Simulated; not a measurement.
**SiH4O (singlet): one geometry, many settings at scale of all distances = 0.878**

Aim: run SiH4O (singlet) at one geometry under a spread of methods and options, and see what each costs and gives.

Program: an electronic-structure code, Gaussian basis. Level of theory: the settings change from run to run. These are calculated values, not measurements.

25 further runs of the same task are left out: 24 that didn't finish, 1 set aside as unsound or not needed.

### 1 What is computed

The geometry derives from a PBE0/def2-TZVP stationary point (not a proven minimum). All distances are scaled together.

6 atoms, charge 0, spin multiplicity 1.

Atoms are counted from 1 here; the program's logs count them from 0.

Bond lengths: Si1–O2 1.447 Å, Si1–H3 1.307 Å, Si1–H4 1.300 Å, Si1–H5 1.307 Å, O2–H6 0.841 Å. Angles: O2–Si1–H3 111.7°, O2–Si1–H4 105.9°, O2–Si1–H5 111.7°, H3–Si1–H4 109.9°, H3–Si1–H5 107.9°, H4–Si1–H5 109.9°, Si1–O2–H6 117.8°.

As a file:

```xyz
6
H4OSi
Si    0.0000   -0.0218    0.4917
O     0.0000    0.0848   -0.9513
H     1.0567   -0.6552    0.9287
H     0.0000    1.1986    0.9394
H    -1.0567   -0.6552    0.9287
H     0.0000   -0.6276   -1.3977
```

### 2 MP2 on UHF/cc-pVDZ

in.yaml

```yaml
crystal:
  periodic: [false, false, false]
  atoms:
    - {symbol: Si, position_ang: [0.000000, -0.021789, 0.491686]}
    - {symbol: O, position_ang: [0.000000, 0.084830, -0.951257]}
    - {symbol: H, position_ang: [1.056729, -0.655211, 0.928716]}
    - {symbol: H, position_ang: [0.000000, 1.198571, 0.939423]}
    - {symbol: H, position_ang: [-1.056729, -0.655211, 0.928716]}
    - {symbol: H, position_ang: [0.000000, -0.627556, -1.397677]}
basis:
  gaussian: {orbitals: cc-pVDZ}
magnetization: {spin_polarized: true, initial_magnetization: 0}
correlation: {method: mp2, electrons: outside_noble_gas}
```

On the command line:

```
$ dft run in.yaml --threads 1 --pin off --events-out ev --progress --plain --max-ram 2393MiB
```

Log:

```text
Functional definition: HF
  name "HF"
  cite "Fock, Z. Phys. 61, 126 (1930) doi:10.1007/BF01340294"
  parent pbe
  exchange = exact_x
  correlation = 0
480 factors; integrals over basis functions are off by at most 1.2e-3 eV
mean field evaluation 1: about -9958.5618 eV, gradient 2.3e1 eV
mean field evaluation 2: about -9958.5662 eV, gradient 2.3e1 eV
mean field evaluation 4: about -9960.5383 eV, gradient 1.4e0 eV
mean field evaluation 8: about -9960.5536 eV, gradient 2.9e-4 eV
mean field -9960.55357445 eV, -366.0435923554 hartree, gradient 1.5e-6 eV, S^2 0.000000; 0 other end points of the search recorded, 0 dependent functions left out
6 core orbitals not correlated: weight in the atoms' cores, before any rotation towards them, 1.000 or more for the frozen orbitals, at most 0.000 for the correlated occupied ones
reference -9960.55357445 eV, -366.0435923554 hartree; 7, 7 occupied and 39, 39 virtual orbitals, 480 factors
second order -7.83830661 eV of doubles, -0.00000000 eV of singles
Total energy: -9968.39188106 eV, -366.3316448102 hartree
```

Wall time 0.36 s (1 thread of Arm Neoverse V1, shared host).

From the report: ⟨S²⟩ of the determinant 0.000 (pure singlet: 0.00).

### 3 MRCISD+Q(6,4)/6-31G

in.yaml, as its differences from that of step 2:

```diff
@@ -10,4 +10,3 @@
 basis:
-  gaussian: {orbitals: cc-pVDZ}
-magnetization: {spin_polarized: true, initial_magnetization: 0}
-correlation: {method: mp2, electrons: outside_noble_gas}
+  gaussian: {orbitals: 6-31G}
+correlation: {method: fic_mrcisd_q, electrons: valence, active_space: {window: {electrons: 6, orbitals: 4}}}
```

Same command.

Log, shortened:

```text
Functional definition: HF
  name "HF"
  cite "Fock, Z. Phys. 61, 126 (1930) doi:10.1007/BF01340294"
  parent pbe
[...]
346 factors; integrals over basis functions are off by at most 4.2e-4 eV
[...]
mean field -9956.89383998 eV, -365.9090995942 hartree, gradient 5.5e-6 eV, S^2 0.000000; 0 other end points of the search recorded, 0 dependent functions left out
reference -9956.89383998 eV, -365.9090995942 hartree; 13, 13 occupied and 17, 17 virtual orbitals, 346 factors
state -9957.36240623 eV, -365.9263190862 hartree
contracted CI cycle   1: correlation 0.00000000 eV, 0.0000000000 hartree, residual 1.93e1 eV
contracted CI cycle   2: correlation -4.02270568 eV, -0.1478317071 hartree, residual 4.09e0 eV
contracted CI cycle   3: correlation -4.22652276 eV, -0.1553218468 hartree, residual 9.90e-1 eV
[...]
contracted CI cycle   2: correlation -4.13634158 eV, -0.1520077495 hartree, residual 3.81e0 eV
contracted CI cycle   3: correlation -4.35241168 eV, -0.1599481790 hartree, residual 8.93e-1 eV
contracted CI cycle   4: correlation -4.36423202 eV, -0.1603825684 hartree, residual 2.52e-1 eV
contracted CI cycle   5: correlation -4.36527851 eV, -0.1604210262 hartree, residual 6.39e-2 eV
contracted CI cycle   6: correlation -4.36534196 eV, -0.1604233580 hartree, residual 2.19e-2 eV
contracted CI cycle   7: correlation -4.36534998 eV, -0.1604236529 hartree, residual 7.52e-3 eV
contracted CI cycle   8: correlation -4.36535099 eV, -0.1604236899 hartree, residual 2.83e-3 eV
contracted CI cycle   9: correlation -4.36535111 eV, -0.1604236945 hartree, residual 8.82e-4 eV
state -9957.23103915 eV, -365.9214914352 hartree; corrected -9961.84343947 eV, -366.0909940204 hartree
state -9957.36240623 eV, -365.9263190862 hartree; corrected -9961.85016454 eV, -366.0912411623 hartree
Total energy: -9961.85016454 eV, -366.0912411623 hartree
```

Wall time 1.4 s (1 thread of Arm Neoverse V1, shared host).

From the report: 10 determinants; active occupations 2.00, 2.00, 1.99, 0.01.

### 4 CCSD(T) on RHF/cc-pVDZ

in.yaml, as its differences from that of step 3:

```diff
@@ -10,3 +10,5 @@
 basis:
-  gaussian: {orbitals: 6-31G}
-correlation: {method: fic_mrcisd_q, electrons: valence, active_space: {window: {electrons: 6, orbitals: 4}}}
+  gaussian: {orbitals: cc-pVDZ}
+magnetization: {spin_polarized: false}
+correlation: {method: ccsd_t, electrons: valence}
+scf: {lower_state_search: off}
```

The command is unchanged.

Log, shortened:

```text
Functional definition: HF
  name "HF"
  cite "Fock, Z. Phys. 61, 126 (1930) doi:10.1007/BF01340294"
  parent pbe
[...]
480 factors; integrals over basis functions are off by at most 1.2e-3 eV
[...]
mean field -9960.55357445 eV, -366.0435923554 hartree, gradient 1.6e-6 eV, S^2 0.000000; 0 other end points of the search recorded, 0 dependent functions left out
6 core orbitals not correlated: weight in the atoms' cores, before any rotation towards them, 1.000 or more for the frozen orbitals, at most 0.000 for the correlated occupied ones
reference -9960.55357445 eV, -366.0435923554 hartree; 7, 7 occupied and 39, 39 virtual orbitals, 480 factors
second order -7.83830661 eV of doubles, -0.00000000 eV of singles
cycle   1  -8.35447825 eV  change   -5.2e-1 eV  update   5.7e-2
[...]
cycle   8  -8.60544540 eV  change    4.7e-6 eV  update   7.1e-6
perturbative correction -0.13616166 eV, -0.0050038488 hartree
Total energy: -9969.29518151 eV, -366.3648404896 hartree
Checks for a lower state left out: stability, starts, cluster_reference, orbital_swaps, neighbouring_geometries, increment
```

Wall time 0.54 s (1 thread of Arm Neoverse V1, shared host).

From the report: correlation -8.7416 eV; T1 0.009; largest double amplitude 0.02.

### 5 CCSDT on UHF/STO-3G

in.yaml, as its differences from that of step 4:

```diff
@@ -10,5 +10,5 @@
 basis:
-  gaussian: {orbitals: cc-pVDZ}
-magnetization: {spin_polarized: false}
-correlation: {method: ccsd_t, electrons: valence}
-scf: {lower_state_search: off}
+  gaussian: {orbitals: STO-3G}
+magnetization: {spin_polarized: true, initial_magnetization: 0}
+correlation: {method: ccsdt, electrons: outside_noble_gas}
+accuracy: high
```

The command is unchanged.

Log, shortened:

```text
Functional definition: HF
  name "HF"
  cite "Fock, Z. Phys. 61, 126 (1930) doi:10.1007/BF01340294"
  parent pbe
[...]
315 factors; integrals over basis functions are off by at most 3.6e-8 eV
[...]
mean field -9841.45536234 eV, -361.6668137879 hartree, gradient 6.9e-8 eV, S^2 0.000000; 0 other end points of the search recorded, 0 dependent functions left out
6 core orbitals not correlated: weight in the atoms' cores, before any rotation towards them, 1.000 or more for the frozen orbitals, at most 0.000 for the correlated occupied ones
reference -9841.45536234 eV, -361.6668137879 hartree; 7, 7 occupied and 5, 5 virtual orbitals, 315 factors
second order -1.61752844 eV of doubles, -0.00000000 eV of singles
cycle   1  -1.95184119 eV  change   -3.3e-1 eV  update   4.8e-2
[...]
cycle  18  -2.15048178 eV  change  -7.7e-11 eV  update   1.2e-9
Total energy: -9843.60584412 eV, -361.7458425356 hartree
```

It took 1.4 s on 1 thread of Arm Neoverse V1, shared host.

From the report: ⟨S²⟩ of the determinant 0.000 (pure singlet: 0.00); correlation -2.1505 eV; T1 0.006; largest double amplitude 0.03.

### 6 BCCD on RHF/cc-pVDZ

in.yaml, as its differences from that of step 5:

```diff
@@ -10,5 +10,5 @@
 basis:
-  gaussian: {orbitals: STO-3G}
-magnetization: {spin_polarized: true, initial_magnetization: 0}
-correlation: {method: ccsdt, electrons: outside_noble_gas}
-accuracy: high
+  gaussian: {orbitals: cc-pVDZ}
+magnetization: {spin_polarized: false}
+hamiltonian: {pseudopotentials: {relativity: scalar}}
+correlation: {method: bccd, electrons: outside_noble_gas}
```

The command is unchanged.

Log, shortened:

```text
Functional definition: HF
  name "HF"
  cite "Fock, Z. Phys. 61, 126 (1930) doi:10.1007/BF01340294"
  parent pbe
[...]
480 factors; integrals over basis functions are off by at most 1.2e-3 eV
[...]
mean field -9976.65221157 eV, -366.6352063573 hartree, gradient 1.6e-6 eV, S^2 0.000000; 0 other end points of the search recorded, 0 dependent functions left out
6 core orbitals not correlated: weight in the atoms' cores, before any rotation towards them, 1.000 or more for the frozen orbitals, at most 0.000 for the correlated occupied ones
reference -9976.65221157 eV, -366.6352063573 hartree; 7, 7 occupied and 39, 39 virtual orbitals, 480 factors
second order -7.84095436 eV of doubles, -0.00000000 eV of singles
cycle   1  -8.36089142 eV  change   -5.2e-1 eV  update   5.7e-2
[...]
cycle   8  -8.59975998 eV  change    5.9e-6 eV  update   7.3e-6
Total energy: -9985.25197154 eV, -366.9512417073 hartree
Relativity: scalar
```

It took 0.66 s on 1 thread of Arm Neoverse V1, shared host.

From the report: correlation -8.5998 eV; largest double amplitude 0.02.

### 7 CCSDT(Q)/B/STO-3G

in.yaml, as its differences from that of step 6:

```diff
@@ -10,5 +10,6 @@
 basis:
-  gaussian: {orbitals: cc-pVDZ}
-magnetization: {spin_polarized: false}
-hamiltonian: {pseudopotentials: {relativity: scalar}}
-correlation: {method: bccd, electrons: outside_noble_gas}
+  gaussian: {orbitals: STO-3G, point_charges: [{charge: 1.00, position_ang: [5.299, 0.838, 0.291]}]}
+magnetization: {spin_polarized: true, initial_magnetization: 0}
+hamiltonian: {xc: {name: B3LYP}, pseudopotentials: {relativity: scalar}}
+correlation: {method: ccsdt_q_b, electrons: valence}
+output: {forces: true}
```

Same command.

Log:

```text
Functional definition: B3LYP
  name "B3LYP"
  cite "Stephens, Devlin, Chabalowski & Frisch, J. Phys. Chem. 98, 11623 (1994) doi:10.1021/j100096a001"
  cite "Becke, Phys. Rev. A 38, 3098 (1988) doi:10.1103/PhysRevA.38.3098"
  cite "Lee, Yang & Parr, Phys. Rev. B 37, 785 (1988) doi:10.1103/PhysRevB.37.785"
  cite "Vosko, Wilk & Nusair, Can. J. Phys. 58, 1200 (1980) doi:10.1139/p80-159"
  parameter a0 = 0.2
  parameter ax = 0.72
  parameter ac = 0.81
  exchange = (1 - a0 - ax)*slater_x + ax*b88_x + a0*exact_x
  correlation = (1 - ac)*vwn_rpa_c + ac*lyp_c
313 factors; integrals over basis functions are off by at most 2.7e-8 eV
mean field evaluation 1: about -9878.7098 eV, gradient 1.4e1 eV
mean field evaluation 2: about -9878.7031 eV, gradient 1.4e1 eV
mean field evaluation 4: about -9879.8637 eV, gradient 1.1e0 eV
mean field evaluation 8: about -9879.8706 eV, gradient 4.4e-4 eV
mean field -9879.87060346 eV, -363.0785478602 hartree, gradient 4.7e-6 eV, S^2 0.000000; 0 other end points of the search recorded, 0 dependent functions left out
6 core orbitals not correlated: weight in the atoms' cores, before any rotation towards them, 0.999 or more for the frozen orbitals, at most 0.000 for the correlated occupied ones
reference -9854.92834541 eV, -362.1619367834 hartree; 7, 7 occupied and 5, 5 virtual orbitals, 313 factors
second order -1.73297670 eV of doubles, -0.13490244 eV of singles
cycle   1  -2.09749935 eV  change   -2.4e-1 eV  update   5.1e-2
cycle   2  -2.25121290 eV  change   -1.5e-1 eV  update   1.9e-2
cycle   3  -2.30345807 eV  change   -5.2e-2 eV  update   7.7e-3
cycle   4  -2.30546556 eV  change   -2.0e-3 eV  update   1.2e-3
cycle   5  -2.30527173 eV  change    1.9e-4 eV  update   4.8e-4
cycle   6  -2.30521093 eV  change    6.1e-5 eV  update   1.3e-4
cycle   7  -2.30522559 eV  change   -1.5e-5 eV  update   4.2e-5
cycle   8  -2.30521996 eV  change    5.6e-6 eV  update   1.1e-5
cycle   9  -2.30521836 eV  change    1.6e-6 eV  update   3.0e-6
cycle  10  -2.30521850 eV  change   -1.4e-7 eV  update   7.5e-7
perturbative correction -0.00008879 eV, -0.0000032629 hartree
the calculation of the forces begins
mean field evaluation 16: about -9879.8706 eV, gradient 4.7e-6 eV
Total energy: -9857.23365270 eV, -362.2466552636 hartree
Relativity: scalar
Atom 0 at     0.000000    -0.021789     0.491686 Å, force    -0.570979    -0.718303     7.866170 eV/Å
Atom 1 at     0.000000     0.084830    -0.951257 Å, force     0.371349    12.367094    -6.045922 eV/Å
Atom 2 at     1.056729    -0.655211     0.928716 Å, force     4.095530    -2.339252     1.983218 eV/Å
Atom 3 at     0.000000     1.198571     0.939423 Å, force     0.148875     4.784776     2.132136 eV/Å
Atom 4 at    -1.056729    -0.655211     0.928716 Å, force    -3.877863    -2.440813     2.077354 eV/Å
Atom 5 at     0.000000    -0.627556    -1.397677 Å, force    -0.153073   -11.664241    -8.016241 eV/Å
Dipole moment:    -0.034879    -0.269349    -0.033874 e Å
```

Run time: 18 s. Hardware: 1 thread of Arm Neoverse V1, shared host; peak memory 0.46 GiB.

From the report: ⟨S²⟩ of the determinant 0.000 (pure singlet: 0.00); correlation -2.3053 eV; T1 0.009; largest double amplitude 0.03. The orbitals are Kohn-Sham ones, so correlation energy and T1 don't compare with those on Hartree-Fock orbitals.

### 8 The runs in one table

Where basis and cores are those of an earlier RCCSDT(Q)/cc-pVDZ run (-9969.3198 eV), and the state is the same kind, the miss against it is given.

```
                                                                       level         correlated  functions  energy (eV)  from RCCSDT(Q) (meV)    time
                                                          MP2 on UHF/cc-pVDZ  outside noble gas         52   -9968.3919                 927.9  0.36 s
                                                         MRCISD+Q(6,4)/6-31G            valence         30   -9961.8502                         1.4 s
                                                      CCSD(T) on RHF/cc-pVDZ            valence         52   -9969.2952                  24.6  0.54 s
                                                         CCSDT on UHF/STO-3G  outside noble gas         18   -9843.6058                         1.4 s
                                        BCCD on RHF/cc-pVDZ (relativity set)  outside noble gas         52   -9985.2520                        0.66 s
CCSDT(Q)/B/STO-3G (beside a point charge, on B3LYP orbitals, relativity set)            valence         18   -9857.2337                          18 s
```

### 9 Results

| quantity | value |
| --- | --- |
| runs | 6 |
| quickest | MP2 on UHF/cc-pVDZ, 0.36 s |
| slowest | CCSDT(Q)/B/STO-3G (beside a point charge, on B3LYP orbitals, relativity set), 18 s |

**Reading.** Total energies in different bases, with other cores or another treatment of relativity can't be set against each other. CCSDT(Q)/B/STO-3G (beside a point charge, on B3LYP orbitals, relativity set) took 50 times as long as MP2 on UHF/cc-pVDZ; the jobs differ in more than the method. Among the correlated runs with a miss given, it spans +25 to +928 meV.
